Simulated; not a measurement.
**AlH3O (triplet): correlated methods under varied settings at a displaced geometry (v2)**

What do other methods and options give for AlH3O (triplet) at this geometry, and how long do they take?

The runs use an electronic-structure code, Gaussian basis; the settings change from run to run.

30 further runs of the same task are left out: 11 for a known fault of the program, 7 that didn't finish, 12 set aside as unsound or not needed.

**1. What is computed**

The geometry is a PBE0/def2-TZVP stationary point (not a proven minimum) with its atoms shifted at random (size 0.100 Å).

5 atoms, charge 0, spin multiplicity 3.

Atoms are counted from 1 here; the program's logs count them from 0.

Bond lengths: Al1–O2 1.702 Å, Al1–H3 1.818 Å, Al1–H4 1.914 Å, O2–H5 1.054 Å. Angles: O2–Al1–H3 77.7°, O2–Al1–H4 79.7°, H3–Al1–H4 157.3°, Al1–O2–H5 169.4°.

**2. HF/6-31G**

in.yaml reads:

```yaml
crystal:
  periodic: [false, false, false]
  atoms:
    - {symbol: Al, position_ang: [0.061756, 0.001510, 0.665029]}
    - {symbol: O, position_ang: [-0.103118, 0.009883, -1.028775]}
    - {symbol: H, position_ang: [-0.026497, 1.779043, 0.292719]}
    - {symbol: H, position_ang: [0.056611, -1.879393, 0.310933]}
    - {symbol: H, position_ang: [-0.046447, -0.096943, -2.075675]}
basis:
  gaussian: {orbitals: 6-31G}
magnetization: {spin_polarized: false, initial_magnetization: 2}
hamiltonian: {xc: hf}
scf: {lower_state_search: light}
output: {orbitals: {seedname: orbitals}}
```

On the command line:

```console
$ dft run in.yaml --threads 1 --pin off --events-out ev --progress --plain --max-ram 2393MiB
```

What it wrote:

```text
Functional definition: HF
  name "HF"
  cite "Fock, Z. Phys. 61, 126 (1930) doi:10.1007/BF01340294"
  parent pbe
  exchange = exact_x
  correlation = 0
311 factors; integrals over basis functions are off by at most 2.2e-4 eV
mean field evaluation 1: about -8658.9196 eV, gradient 3.3e1 eV
mean field evaluation 2: about -8658.9250 eV, gradient 3.3e1 eV
mean field evaluation 4: about -8661.3139 eV, gradient 3.1e0 eV
mean field evaluation 8: about -8661.4730 eV, gradient 2.1e-1 eV
mean field evaluation 16: about -8615.5979 eV, gradient 7.9e1 eV
mean field evaluation 32: about -8659.4231 eV, gradient 7.3e0 eV
mean field evaluation 64: about -8659.4105 eV, gradient 2.4e0 eV
mean field evaluation 96: about -8661.4451 eV, gradient 8.3e-1 eV
mean field -8661.47644601 eV, -318.3033884313 hartree, gradient 1.4e-5 eV, S^2 2.000000; 0 other end points of the search recorded, 0 dependent functions left out
reference -8661.47644601 eV, -318.3033884313 hartree; 13, 11 occupied and 15, 17 virtual orbitals, 311 factors
Total energy: -8661.47644601 eV, -318.3033884313 hartree
```

It took 0.24 s on 1 thread of Arm Neoverse V1, shared host.

**3. MP2 on UHF/cc-pVDZ**

Changes to in.yaml since step 2:

```diff
@@ -9,6 +9,4 @@
 basis:
-  gaussian: {orbitals: 6-31G}
-magnetization: {spin_polarized: false, initial_magnetization: 2}
-hamiltonian: {xc: hf}
-scf: {lower_state_search: light}
-output: {orbitals: {seedname: orbitals}}
+  gaussian: {orbitals: cc-pVDZ, fitting: {mean_field: def2-universal-jkfit}}
+magnetization: {spin_polarized: true, initial_magnetization: 2}
+correlation: {method: mp2, electrons: all}
```

The command is unchanged.

What it wrote:

```text
Functional definition: HF
  name "HF"
  cite "Fock, Z. Phys. 61, 126 (1930) doi:10.1007/BF01340294"
  parent pbe
  exchange = exact_x
  correlation = 0
259 factors; integrals over basis functions are off by at most 4.6e-1 eV
mean field evaluation 1: about -8660.8805 eV, gradient 2.2e1 eV
mean field evaluation 2: about -8662.0762 eV, gradient 1.7e1 eV
mean field evaluation 4: about -8663.2606 eV, gradient 8.1e-1 eV
mean field evaluation 8: about -8663.2951 eV, gradient 2.8e-3 eV
mean field evaluation 16: about -8663.2434 eV, gradient 6.1e-1 eV
mean field evaluation 32: about -8661.6239 eV, gradient 2.8e0 eV
mean field -8663.29512447 eV, -318.3702236321 hartree, gradient 9.6e-6 eV, S^2 2.055236; 6 other end points of the search recorded, 0 dependent functions left out
reference -8663.29512447 eV, -318.3702236321 hartree; 13, 11 occupied and 34, 36 virtual orbitals, 259 factors
second order -7.23079189 eV of doubles, -0.00000000 eV of singles
Total energy: -8670.52591636 eV, -318.6359503328 hartree
```

Wall time 0.54 s (1 thread of Arm Neoverse V1, shared host).

From the report: ⟨S²⟩ of the determinant 2.055 (pure triplet: 2.00).

**4. CASSCF(2,3)/cc-pVDZ**

Changes to in.yaml since step 3:

```diff
@@ -9,4 +9,6 @@
 basis:
-  gaussian: {orbitals: cc-pVDZ, fitting: {mean_field: def2-universal-jkfit}}
-magnetization: {spin_polarized: true, initial_magnetization: 2}
-correlation: {method: mp2, electrons: all}
+  gaussian: {orbitals: cc-pVDZ}
+magnetization: {spin_polarized: false, initial_magnetization: 2}
+correlation: {active_space: {window: {electrons: 2, orbitals: 3}}}
+scf: {lower_state_search: off}
+output: {forces: true}
```

The command is unchanged.

What it wrote, cut to the lines that bear on the results:

```text
Functional definition: HF
  name "HF"
  cite "Fock, Z. Phys. 61, 126 (1930) doi:10.1007/BF01340294"
  parent pbe
[...]
437 factors; integrals over basis functions are off by at most 1.7e-3 eV
[...]
mean field -8662.97473483 eV, -318.3584495297 hartree, gradient 3.0e-6 eV, S^2 2.000000; 0 other end points of the search recorded, 0 dependent functions left out
reference -8662.97473483 eV, -318.3584495297 hartree; 13, 11 occupied and 34, 36 virtual orbitals, 437 factors
state -8662.97473483 eV, -318.3584495297 hartree
[...]
Total energy: -8662.97473483 eV, -318.3584495297 hartree
Atom 0 at     0.061756     0.001510     0.665029 Å, force     0.033766     1.000728     0.268977 eV/Å
Atom 1 at    -0.103118     0.009883    -1.028775 Å, force     0.242445    -0.901043    -5.339334 eV/Å
Atom 2 at    -0.026497     1.779043     0.292719 Å, force     0.001390     0.550677     0.338046 eV/Å
Atom 3 at     0.056611    -1.879393     0.310933 Å, force    -0.017180    -1.046761    -0.289007 eV/Å
Atom 4 at    -0.046447    -0.096943    -2.075675 Å, force    -0.260421     0.396399     5.021317 eV/Å
Dipole moment:     0.043929    -0.201852    -0.306882 e Å
Checks for a lower state left out: stability, starts, cluster_reference, orbital_swaps, neighbouring_geometries, increment
```

It took 0.42 s on 1 thread of Arm Neoverse V1, shared host.

From the report: 9 determinants; active occupations 1.00, 1.00, 0.00. With so small a space the active step adds no correlation: the energy is the mean field's.

**5. MP2 on UHF/cc-pVDZ**

Changes to in.yaml since step 4:

```diff
@@ -10,5 +10,4 @@
   gaussian: {orbitals: cc-pVDZ}
-magnetization: {spin_polarized: false, initial_magnetization: 2}
-correlation: {active_space: {window: {electrons: 2, orbitals: 3}}}
+magnetization: {spin_polarized: true, initial_magnetization: 2}
+correlation: {method: mp2, electrons: valence}
 scf: {lower_state_search: off}
-output: {forces: true}
```

Same command.

What it wrote, cut to the lines that bear on the results:

```text
Functional definition: HF
  name "HF"
  cite "Fock, Z. Phys. 61, 126 (1930) doi:10.1007/BF01340294"
  parent pbe
[...]
437 factors; integrals over basis functions are off by at most 1.7e-3 eV
[...]
mean field -8663.29661681 eV, -318.3702784744 hartree, gradient 2.5e-6 eV, S^2 2.055220; 0 other end points of the search recorded, 0 dependent functions left out
6 core orbitals not correlated: weight in the atoms' cores, before any rotation towards them, 1.000 or more for the frozen orbitals, at most 0.000 for the correlated occupied ones
reference -8663.29661681 eV, -318.3702784744 hartree; 7, 5 occupied and 34, 36 virtual orbitals, 437 factors
second order -7.01913986 eV of doubles, -0.00000000 eV of singles
Total energy: -8670.31575667 eV, -318.6282271065 hartree
Checks for a lower state left out: stability, starts, cluster_reference, orbital_swaps, neighbouring_geometries, increment
```

Run time: 0.3 s. Hardware: 1 thread of Arm Neoverse V1, shared host.

From the report: ⟨S²⟩ of the determinant 2.055 (pure triplet: 2.00).

**6. CASSCF(6,7)/STO-3G**

Changes to in.yaml since step 5:

```diff
@@ -9,5 +9,4 @@
 basis:
-  gaussian: {orbitals: cc-pVDZ}
-magnetization: {spin_polarized: true, initial_magnetization: 2}
-correlation: {method: mp2, electrons: valence}
-scf: {lower_state_search: off}
+  gaussian: {orbitals: STO-3G}
+magnetization: {spin_polarized: false, initial_magnetization: 2}
+correlation: {active_space: {window: {electrons: 6, orbitals: 7}}}
```

The command is unchanged.

What it wrote:

```text
Functional definition: HF
  name "HF"
  cite "Fock, Z. Phys. 61, 126 (1930) doi:10.1007/BF01340294"
  parent pbe
  exchange = exact_x
  correlation = 0
207 factors; integrals over basis functions are off by at most 3.3e-5 eV
mean field evaluation 1: about -8551.1808 eV, gradient 2.0e1 eV
mean field evaluation 2: about -8551.2353 eV, gradient 2.0e1 eV
mean field evaluation 4: about -8553.1950 eV, gradient 1.5e0 eV
mean field evaluation 8: about -8553.2458 eV, gradient 6.1e-1 eV
mean field evaluation 16: about -8553.2953 eV, gradient 2.3e-6 eV
mean field evaluation 32: about -8553.1244 eV, gradient 2.5e0 eV
mean field -8553.29533517 eV, -314.3278059356 hartree, gradient 2.4e-6 eV, S^2 2.000000; 4 other end points of the search recorded, 0 dependent functions left out
reference -8553.29533517 eV, -314.3278059356 hartree; 13, 11 occupied and 4, 6 virtual orbitals, 207 factors
state -8554.89393554 eV, -314.3865534158 hartree
Total energy: -8554.89393554 eV, -314.3865534158 hartree
```

Run time: 2.8 s. Hardware: 1 thread of Arm Neoverse V1, shared host.

From the report: 1,225 determinants; active occupations 1.96, 1.96, 1.01, 1.00, 0.04, 0.03, 0.01.

**7. CCSDT(Q)/B on UHF/STO-3G**

Changes to in.yaml since step 6:

```diff
@@ -10,3 +10,3 @@
   gaussian: {orbitals: STO-3G}
-magnetization: {spin_polarized: false, initial_magnetization: 2}
-correlation: {active_space: {window: {electrons: 6, orbitals: 7}}}
+magnetization: {spin_polarized: true, initial_magnetization: 2}
+correlation: {method: ccsdt_q_b, electrons: valence}
```

Same command.

What it wrote, cut to the lines that bear on the results:

```text
Functional definition: HF
  name "HF"
  cite "Fock, Z. Phys. 61, 126 (1930) doi:10.1007/BF01340294"
  parent pbe
[...]
285 factors; integrals over basis functions are off by at most 3.7e-8 eV
[...]
mean field -8553.77891090 eV, -314.3455770159 hartree, gradient 2.6e-6 eV, S^2 2.073687; 3 other end points of the search recorded, 0 dependent functions left out
determinant -8553.77891090 eV, -314.3455770159 hartree, with singles and doubles -8556.32312690 eV, -314.4390752294 hartree
determinant -8552.26008669 eV, -314.2897612559 hartree, with singles and doubles -8554.27884371 eV, -314.3639492079 hartree
6 core orbitals not correlated: weight in the atoms' cores, before any rotation towards them, 0.999 or more for the frozen orbitals, at most 0.000 for the correlated occupied ones
reference -8553.77891090 eV, -314.3455770159 hartree; 7, 5 occupied and 4, 6 virtual orbitals, 285 factors
second order -1.59310585 eV of doubles, -0.00000000 eV of singles
cycle   1  -2.04088801 eV  change   -4.5e-1 eV  update   8.3e-2
[...]
cycle  20  -2.64722525 eV  change   -1.1e-6 eV  update   9.8e-7
perturbative correction -0.00378293 eV, -0.0001390202 hartree
Total energy: -8556.42991908 eV, -314.4429997699 hartree
```

Run time: 0.81 s. Hardware: 1 thread of Arm Neoverse V1, shared host.

From the report: ⟨S²⟩ of the determinant 2.074 (pure triplet: 2.00); correlation -2.6510 eV; T1 0.044; largest double amplitude 0.10.

(Part 1 of 2 ends here.)
